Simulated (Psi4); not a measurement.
# C3H4 (propyne) at revPBE/def2-SVPD

Aim: the vertical ionisation energy of C3H4 (propyne) at revPBE/def2-SVPD, from 2 runs. 

Program for the calculation: Psi4 1.11.

1 further run of the same task is left out (set aside as unsound or not needed).

**The experiment to reproduce.**

NIST CCCBDB quotes, for the gas: dipole moment 0.78 D.

How close the calculation comes is told below.

### 1 The system as given

C3H4: 7 atoms, total charge 0, spin state singlet. SMILES: `C#CC`. Geometry: relaxed at PBE0-D4/def2-TZVP.

Bond lengths: C1–C2 1.200 Å, C2–C3 1.449 Å, C1–H4 1.064 Å, C3–H5 1.093 Å, C3–H6 1.093 Å, C3–H7 1.093 Å. Angles: C1–C2–C3 180.0°, C2–C1–H4 180.0°, C2–C3–H5 110.9°, C2–C3–H6 110.9°, C2–C3–H7 110.9°, H5–C3–H6 108.0°, H5–C3–H7 108.0°, H6–C3–H7 108.0°.

### 2 Energy and forces at revPBE/def2-SVPD

Contents of run.py:

```python
import psi4

psi4.set_memory(2200000000)
psi4.set_num_threads(1)
psi4.core.set_output_file('run.log', False)

m = psi4.geometry("""
0 1
C     -1.347190    -0.669570    -0.791960
C     -0.396330    -0.196990    -0.233110
C      0.752130     0.373790     0.442180
H     -2.190260    -1.088470    -1.287720
H      1.261230     1.096880    -0.199350
H      0.449670     0.887820     1.357540
H      1.470770    -0.403460     0.712420
symmetry c1
""")

options = {'basis': 'def2-SVPD', 'puream': True, 'e_convergence': 1e-09, 'd_convergence': 1e-08, 'scf_type': 'pk', 'dft_radial_points': 99, 'dft_spherical_points': 590}
psi4.set_options(options)

e_tot, wfn = psi4.gradient("REVPBE", return_wfn=True)
psi4.oeprop(wfn, "LOWDIN_CHARGES", "QUADRUPOLE", "MULLIKEN_CHARGES", title="REVPBE")
print('gradient / Eh bohr^-1')
print(e_tot.np.round(6))
print(f'energy = {wfn.energy():.10f} Eh')
```

Started as:

```console
$ python run.py
```

run.log:

```text
[...]
  Running in c1 symmetry.
[...]
  Nuclear repulsion =   58.945343781628985
[...]
  Multiplicity = 1
[...]
  Nalpha       = 11
  Nbeta        = 11
[...]
    Number of basis functions: 92
[...]
   @RKS iter   1:  -116.19842768587834   -1.92687e-01   8.27971e-03 ADIIS/DIIS
[...]
   @RKS iter  11:  -116.54037381421834   -3.22586e-12   1.01920e-09 DIIS
[...]
    Orbital Energies [Eh]
    ---------------------
    Doubly Occupied:
       1A     -9.931414     2A     -9.908804     3A     -9.895195
       4A     -0.704565     5A     -0.628509     6A     -0.471177
       7A     -0.407435     8A     -0.388194     9A     -0.388193
      10A     -0.236921    11A     -0.236921
[...]
  @RKS Final Energy:  -116.54037381421834
   => Energetics <=
    Nuclear Repulsion Energy =             58.9453437816289849
    One-Electron Energy =                -271.8281472195252491
    Two-Electron Energy =                 113.9789210657660590
    DFT Exchange-Correlation Energy =     -17.6364914420881433
    Empirical Dispersion Energy =           0.0000000000000000
    VV10 Nonlocal Energy =                  0.0000000000000000
    Total Energy =                       -116.5403738142183414
[...]
  -Total Gradient:
     Atom            X                  Y                   Z
    ------   -----------------  -----------------  -----------------
       1        0.030841467872     0.015325337344     0.018136455808
       2       -0.031377385227    -0.015593908065    -0.018452553189
       3        0.001865373742     0.000925738680     0.001103154892
       4        0.009423298296     0.004684853285     0.005537146019
       5       -0.005465887494    -0.007123671646     0.005608267930
       6        0.002145720977    -0.005164890388    -0.008991729922
       7       -0.007432645223     0.006946529297    -0.002940863109
[...]
 Multipole Moments:
 ------------------------------------------------------------------------------------
     Multipole            Electronic (a.u.)      Nuclear  (a.u.)        Total (a.u.)
 ------------------------------------------------------------------------------------
 L = 1.  Multiply by 2.5417464519 to convert [e a0] to [Debye]
 Dipole X            :         -1.6954029            1.9502263            0.2548234
 Dipole Y            :         -0.8426635            0.9693508            0.1266874
 Dipole Z            :         -0.9968271            1.1466301            0.1498030
 Magnitude           :                                                    0.3215985
 L = 2.  Multiply by 1.3450342976 to convert [e a0^2] to [Debye ang]
 Quadrupole XX       :        -93.9781277           81.8167943          -12.1613335
 Quadrupole XY       :        -36.7085981           37.8879201            1.1793219
[...]
  Mulliken Charges: (a.u.)
   Center  Symbol    Alpha    Beta     Spin     Total
       1     C     3.53762  3.53762  0.00000 -1.07524
       2     C     2.58007  2.58007  0.00000  0.83986
       3     C     2.77615  2.77615  0.00000  0.44771
       4     H     0.54877  0.54877  0.00000 -0.09754
       5     H     0.51911  0.51911  0.00000 -0.03823
       6     H     0.51914  0.51914  0.00000 -0.03829
       7     H     0.51914  0.51914  0.00000 -0.03828
   Total alpha = 11.00000, Total beta = 11.00000, Total charge =  0.00000
  Lowdin Charges: (a.u.)
[...]
```

Standard output:

```text
gradient / Eh bohr^-1
[[ 0.030841  0.015325  0.018136]
 [-0.031377 -0.015594 -0.018453]
 [ 0.001865  0.000926  0.001103]
 [ 0.009423  0.004685  0.005537]
 [-0.005466 -0.007124  0.005608]
 [ 0.002146 -0.005165 -0.008992]
 [-0.007433  0.006947 -0.002941]]
energy = -116.5403738142 Eh
```

It took 17 s on 1 thread of AMD EPYC 9R45 (Zen 5), shared host; peak memory 1.3 GiB.

### 3 The doublet cation, same level

Contents of c3h4.xyz:

```xyz
7
C3H4
C     -1.347190    -0.669570    -0.791960
C     -0.396330    -0.196990    -0.233110
C      0.752130     0.373790     0.442180
H     -2.190260    -1.088470    -1.287720
H      1.261230     1.096880    -0.199350
H      0.449670     0.887820     1.357540
H      1.470770    -0.403460     0.712420
```

Contents of run_ase.py:

```python
import numpy as np
from ase.calculators.psi4 import Psi4
from ase.io import read

mol = read('c3h4.xyz')
calc = Psi4(atoms=mol, method='revpbe', basis='def2-SVPD', memory='2200MB', num_threads=1, charge=1, multiplicity=2, label='psi4-calc', reference='uks')
calc.psi4.set_options({'puream': True, 'e_convergence': 1e-09, 'd_convergence': 1e-08, 'scf_type': 'pk', 'dft_radial_points': 99, 'dft_spherical_points': 590, 'maxiter': 100})
mol.calc = calc

forces = mol.get_forces()
print(f'energy: {mol.get_potential_energy():.6f} eV')
print('forces / eV A^-1')
print(np.round(forces, 5))
```

Started as:

```console
$ python run_ase.py
```

psi4-calc.dat:

```text
[...]
  Running in c1 symmetry.
[...]
  Nuclear repulsion =   58.945343781628985
[...]
  Multiplicity = 2
[...]
  Nalpha       = 11
  Nbeta        = 10
[...]
    Number of basis functions: 92
[...]
   @UKS iter   1:  -115.99527634126345    1.04643e-02   6.15202e-03 ADIIS/DIIS
[...]
   @UKS iter  26:  -116.16516550772023   -3.18181e-11   2.63639e-09 DIIS
[...]
   @S^2 Observed:                7.518411250E-01
[...]
    Orbital Energies [Eh]
    ---------------------
    Alpha Occupied:
       1A    -10.250015     2A    -10.240117     3A    -10.181809
       4A     -1.019825     5A     -0.921569     6A     -0.758920
       7A     -0.682006     8A     -0.653992     9A     -0.636152
      10A     -0.567310    11A     -0.536791
    Alpha Virtual:
      12A     -0.293668    13A     -0.266929    14A     -0.179723
      15A     -0.148920    16A     -0.120227    17A     -0.099229
      18A     -0.093699    19A     -0.074324    20A     -0.060734
      21A     -0.058882    22A     -0.047676    23A     -0.027635
      24A     -0.019995    25A      0.033070    26A      0.033769
[...]
  @UKS Final Energy:  -116.16516550772023
   => Energetics <=
    Nuclear Repulsion Energy =             58.9453437816289849
    One-Electron Energy =                -265.4529199444914411
    Two-Electron Energy =                 107.6754554237331263
    DFT Exchange-Correlation Energy =     -17.3330447685909057
    Empirical Dispersion Energy =           0.0000000000000000
    VV10 Nonlocal Energy =                  0.0000000000000000
    Total Energy =                       -116.1651655077202321
[...]
 Multipole Moments:
 ------------------------------------------------------------------------------------
     Multipole            Electronic (a.u.)      Nuclear  (a.u.)        Total (a.u.)
 ------------------------------------------------------------------------------------
 L = 1.  Multiply by 2.5417464519 to convert [e a0] to [Debye]
 Dipole X            :         -2.0938327            1.9502263           -0.1436063
 Dipole Y            :         -1.0112465            0.9693508           -0.0418956
 Dipole Z            :         -1.1825638            1.1466301           -0.0359337
 Magnitude           :                                                    0.1538481
[...]
  -Total Gradient:
     Atom            X                  Y                   Z
    ------   -----------------  -----------------  -----------------
       1        0.087135941119     0.043160021839     0.050985298991
       2       -0.117130947975    -0.059736978184    -0.071372508469
       3        0.013615423509     0.020464538812     0.030587923134
       4        0.016228300590     0.008078492224     0.009557901891
       5       -0.001347753400    -0.014222431118     0.006753576289
       6        0.006498612294    -0.009650500791    -0.017384871346
       7       -0.004999691207     0.011906815266    -0.009127456126
[...]
```

Standard output:

```text
energy: -3161.015161 eV
forces / eV A^-1
[[-4.48071 -2.21938 -2.62177]
 [ 6.02312  3.0718   3.67012]
 [-0.70013 -1.05233 -1.57289]
 [-0.83449 -0.41541 -0.49149]
 [ 0.0693   0.73135 -0.34728]
 [-0.33417  0.49625  0.89397]
 [ 0.25709 -0.61227  0.46935]]
```

Run time: 46 s. Hardware: 1 thread of AMD EPYC 9R45 (Zen 5), shared host; peak memory 1.4 GiB.

### 4 Results

At revPBE/def2-SVPD:

```
                                          quantity          value
                        singlet C3H4: total energy  -116.54037 Eh
                       singlet C3H4: dipole moment         0.82 D
                         singlet C3H4: HOMO energy       -6.45 eV
                         singlet C3H4: LUMO energy        0.15 eV
                       singlet C3H4: HOMO–LUMO gap        6.60 eV
            singlet C3H4: largest force on an atom     2.036 eV/Å
                      doublet cation: total energy  -116.16517 Eh
doublet cation: HOMO energy (highest over α and β)      -14.34 eV
 doublet cation: LUMO energy (lowest over α and β)      -13.89 eV
                              doublet cation: ⟨S²⟩          0.752
          doublet cation: largest force on an atom     7.693 eV/Å
vertical ionisation energy (to the doublet cation)      10.210 eV
```

**Reading.** Removing an electron at fixed nuclei costs 10.21 eV (235 kcal/mol). The largest force (singlet C3H4) is 2.04 eV/Å: the shape isn't a stationary point for this species at this level. −ε(HOMO) before ionisation, 6.45 eV, is 3.76 eV below this ionisation energy. Mulliken charges (singlet C3H4) run from -1.08 on C1 to +0.84 on C2; in a basis this large or diffuse they mean little. At revPBE/def2-SVPD: The measured dipole moment is 0.78 D (NIST CCCBDB); the computed value is 0.04 D (5 %) too high.
